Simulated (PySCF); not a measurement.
PySCF input (M06-2X/def2-TZVPD):

```python
from pyscf import gto, scf, dft

mol = gto.M(
    atom='''
    C     0.90052546   -0.56668612    0.03712340
    C     2.39178388   -0.21072444    0.02785972
    C     0.08456244    0.71356583    0.13061417
    H     0.69681967   -1.19993557    0.91006203
    H     0.69360926   -1.20636106   -0.84731521
    H     3.02621860   -1.10472435   -0.00015858
    Cl   -1.77223671    0.11251524   -0.02631381
    H     2.63936733    0.39901487   -0.84795219
    H     2.64612132    0.37695155    0.91395249
    H     0.16465716    1.20536388   -0.85483764
    ''',
    basis='def2-tzvpd',
    charge=-1,
    spin=0,
    verbose=4,
)

mf = dft.RKS(mol, xc='m062x').density_fit(auxbasis='def2-universal-jkfit')
mf.grids.level = 4
mf.conv_tol = 1e-9
mf.max_cycle = 100
mf.max_memory = 1500
mf.kernel()
if not mf.converged:
    mf = mf.newton()
    mf.kernel(mf.make_rdm1())
mf.analyze()
```

Output:

```
PySCF version 2.14.0

[INPUT] verbose = 4
[INPUT] num. atoms = 10
[INPUT] num. electrons = 42
[INPUT] charge = -1
[INPUT] spin (= nelec alpha-beta = 2S) = 0
[INPUT] symmetry False subgroup None
[INPUT] Mole.unit = angstrom
[INPUT] Symbol           X                Y                Z      unit          X                Y                Z       unit  Magmom
[INPUT]  1 C      0.900525460000  -0.566686120000   0.037123400000 AA    1.701746487598  -1.070881565392   0.070153058813 Bohr   0.0
[INPUT]  2 C      2.391783880000  -0.210724440000   0.027859720000 AA    4.519816482350  -0.398211479352   0.052647240707 Bohr   0.0
[INPUT]  3 C      0.084562440000   0.713565830000   0.130614170000 AA    0.159799852025   1.348443990548   0.246825009287 Bohr   0.0
[INPUT]  4 H      0.696819670000  -1.199935570000   0.910062030000 AA    1.316798334510  -2.267549594424   1.719767993066 Bohr   0.0
[INPUT]  5 H      0.693609260000  -1.206361060000  -0.847315210000 AA    1.310731538862  -2.279692010740  -1.601193688078 Bohr   0.0
[INPUT]  6 H      3.026218600000  -1.104724350000  -0.000158580000 AA    5.718724347065  -2.087626464638  -0.000299672769 Bohr   0.0
[INPUT]  7 Cl    -1.772236710000   0.112515240000  -0.026313810000 AA   -3.349042009800   0.212622988440  -0.049725894194 Bohr   0.0
[INPUT]  8 H      2.639367330000   0.399014870000  -0.847952190000 AA    4.987681395825   0.754028823929  -1.602397405825 Bohr   0.0
[INPUT]  9 H      2.646121320000   0.376951550000   0.913952490000 AA    5.000444587173   0.712335191730   1.727119896964 Bohr   0.0
[INPUT] 10 H      0.164657160000   1.205363880000  -0.854837640000 AA    0.311156936849   2.277807613643  -1.615409020570 Bohr   0.0

nuclear repulsion = 145.109912293511
number of shells = 85
number of NR pGTOs = 294
number of NR cGTOs = 211
basis = def2-tzvpd
ecp = {}

******** <class 'pyscf.df.df_jk.DFRKS'> ********
method = DFRKS
initial guess = minao
damping factor = 0
level_shift factor = 0
DIIS = <class 'pyscf.scf.diis.CDIIS'>
diis_start_cycle = 1
diis_space = 8
diis_damp = 0
SCF conv_tol = 1e-09
SCF conv_tol_grad = None
SCF max_cycles = 100
direct_scf = False
XC library pyscf.dft.libxc version 7.1.2
    S. Lehtola, C. Steigemann, M. J. T. Oliveira, and M. A. L. Marques,  SoftwareX 7, 1–5 (2018)
XC functionals = m062x
    Y. Zhao and D. G. Truhlar,  Theor. Chem. Acc. 120, 215 (2008)
    Y. Zhao and D. G. Truhlar,  Theor. Chem. Acc. 120, 215 (2008)
radial grids:
    Treutler-Ahlrichs [JCP 102, 346 (1995); DOI:10.1063/1.469408] (M4) radial grids

becke partition: Becke, JCP 88, 2547 (1988); DOI:10.1063/1.454033
pruning grids: <function nwchem_prune>
grids dens level: 4
symmetrized grids: False
atomic radii adjust function: <function treutler_atomic_radii_adjust>
small_rho_cutoff = 0
Set gradient conv threshold to 3.16228e-05
Initial guess from minao.
tot grids = 208768
******** <class 'pyscf.df.df.DF'> ********
auxbasis = def2-universal-jkfit
[...]
cycle= 11 E= -578.071864744254  delta_E= -4.47e-10  |g|= 9.28e-06  |ddm|= 0.000672
  HOMO = -0.0253154573076273  LUMO = 0.141279075002765  gap/eV = 4.53327
Extra cycle  E= -578.07186474428  delta_E= -2.64e-11  |g|= 8.18e-06  |ddm|= 0.000148
converged SCF energy = -578.07186474428
**** SCF Summaries ****
Total Energy =                        -578.071864744280333
Nuclear Repulsion Energy =             145.109912293511201
One-electron Energy =                -1089.755967161467197
Two-electron Energy =                  366.574190123675635
Two-electron Coulomb Energy =          413.441175353592143
DFT Exchange-Correlation Energy =      -46.866985229916502
HOMO-LUMO gap [eV] =                     4.533268127519444
**** MO energy ****
MO #1   energy= -102.40619798312   occ= 2
MO #2   energy= -10.3713878807723  occ= 2
MO #3   energy= -10.3528714775826  occ= 2
MO #4   energy= -10.334727675317   occ= 2
MO #5   energy= -9.5677875681825   occ= 2
MO #6   energy= -7.28875173645668  occ= 2
MO #7   energy= -7.2855259505465   occ= 2
MO #8   energy= -7.28533070555516  occ= 2
MO #9   energy= -0.712065681748967 occ= 2
MO #10  energy= -0.672378805774041 occ= 2
MO #11  energy= -0.554052676861158 occ= 2
MO #12  energy= -0.447500517395692 occ= 2
MO #13  energy= -0.348252775663328 occ= 2
MO #14  energy= -0.32184434071009  occ= 2
MO #15  energy= -0.274756316352736 occ= 2
MO #16  energy= -0.250263818315319 occ= 2
MO #17  energy= -0.215074259801022 occ= 2
MO #18  energy= -0.193351903578844 occ= 2
MO #19  energy= -0.163097916760191 occ= 2
MO #20  energy= -0.143742011088559 occ= 2
MO #21  energy= -0.0253154573076273 occ= 2
MO #22  energy= 0.141279075002765  occ= 0
MO #23  energy= 0.150483019553054  occ= 0
MO #24  energy= 0.176465421198305  occ= 0
MO #25  energy= 0.182857291696539  occ= 0
MO #26  energy= 0.187124126192244  occ= 0
MO #27  energy= 0.203526006473816  occ= 0
MO #28  energy= 0.226237343368191  occ= 0
MO #29  energy= 0.240978726334028  occ= 0
MO #30  energy= 0.2488261469252    occ= 0
MO #31  energy= 0.258151725927054  occ= 0
MO #32  energy= 0.269612095768304  occ= 0
MO #33  energy= 0.282670291160699  occ= 0
MO #34  energy= 0.296554734876618  occ= 0
MO #35  energy= 0.309149268898974  occ= 0
MO #36  energy= 0.32616117107038   occ= 0
MO #37  energy= 0.33125020327159   occ= 0
MO #38  energy= 0.348579772555699  occ= 0
MO #39  energy= 0.360643902282551  occ= 0
MO #40  energy= 0.364870295579914  occ= 0
MO #41  energy= 0.376266959082784  occ= 0
MO #42  energy= 0.386796185748065  occ= 0
MO #43  energy= 0.39056938648212   occ= 0
MO #44  energy= 0.411046373159596  occ= 0
MO #45  energy= 0.414486885899269  occ= 0
MO #46  energy= 0.417902307510528  occ= 0
MO #47  energy= 0.430644341471645  occ= 0
MO #48  energy= 0.437944181551698  occ= 0
MO #49  energy= 0.440533253278269  occ= 0
MO #50  energy= 0.449690620336407  occ= 0
MO #51  energy= 0.455713395517538  occ= 0
MO #52  energy= 0.458238730564485  occ= 0
MO #53  energy= 0.4641941094781    occ= 0
MO #54  energy= 0.474361124460571  occ= 0
MO #55  energy= 0.477520104004824  occ= 0
MO #56  energy= 0.491737920302116  occ= 0
MO #57  energy= 0.496316516068681  occ= 0
MO #58  energy= 0.5091717304546    occ= 0
MO #59  energy= 0.515426846224362  occ= 0
MO #60  energy= 0.520051999815096  occ= 0
MO #61  energy= 0.529157757777877  occ= 0
MO #62  energy= 0.542919449180292  occ= 0
MO #63  energy= 0.549843510340772  occ= 0
MO #64  energy= 0.555861148293279  occ= 0
MO #65  energy= 0.562714910474542  occ= 0
MO #66  energy= 0.569917837773905  occ= 0
MO #67  energy= 0.58887513769887   occ= 0
MO #68  energy= 0.589388384000808  occ= 0
MO #69  energy= 0.601046018088144  occ= 0
MO #70  energy= 0.612802423637895  occ= 0
MO #71  energy= 0.636616269110245  occ= 0
MO #72  energy= 0.641701236606109  occ= 0
MO #73  energy= 0.651347528365041  occ= 0
MO #74  energy= 0.662871142775161  occ= 0
MO #75  energy= 0.673571702739025  occ= 0
MO #76  energy= 0.710885413600187  occ= 0
MO #77  energy= 0.716239314419406  occ= 0
MO #78  energy= 0.727235837243319  occ= 0
MO #79  energy= 0.777362582621535  occ= 0
MO #80  energy= 0.786536873466949  occ= 0
MO #81  energy= 0.805207340687601  occ= 0
MO #82  energy= 0.819247045412885  occ= 0
MO #83  energy= 0.834693248188103  occ= 0
MO #84  energy= 0.848384352331366  occ= 0
MO #85  energy= 0.854833172403392  occ= 0
MO #86  energy= 0.868278097060169  occ= 0
MO #87  energy= 0.876287665212048  occ= 0
MO #88  energy= 0.885909135462336  occ= 0
MO #89  energy= 0.887643583143334  occ= 0
MO #90  energy= 0.892922136064217  occ= 0
MO #91  energy= 0.902016891642126  occ= 0
MO #92  energy= 0.916159540578341  occ= 0
MO #93  energy= 0.928519889214253  occ= 0
MO #94  energy= 0.941347780721401  occ= 0
MO #95  energy= 0.951362615556124  occ= 0
MO #96  energy= 0.954932394187332  occ= 0
MO #97  energy= 0.959276297675422  occ= 0
MO #98  energy= 1.00567781216998   occ= 0
MO #99  energy= 1.01870723788347   occ= 0
MO #100 energy= 1.05247325785979   occ= 0
MO #101 energy= 1.0864508535075    occ= 0
MO #102 energy= 1.12621442762286   occ= 0
MO #103 energy= 1.14455540354935   occ= 0
MO #104 energy= 1.1866632243791    occ= 0
MO #105 energy= 1.21976013533345   occ= 0
MO #106 energy= 1.22953335394947   occ= 0
MO #107 energy= 1.29134422370889   occ= 0
```
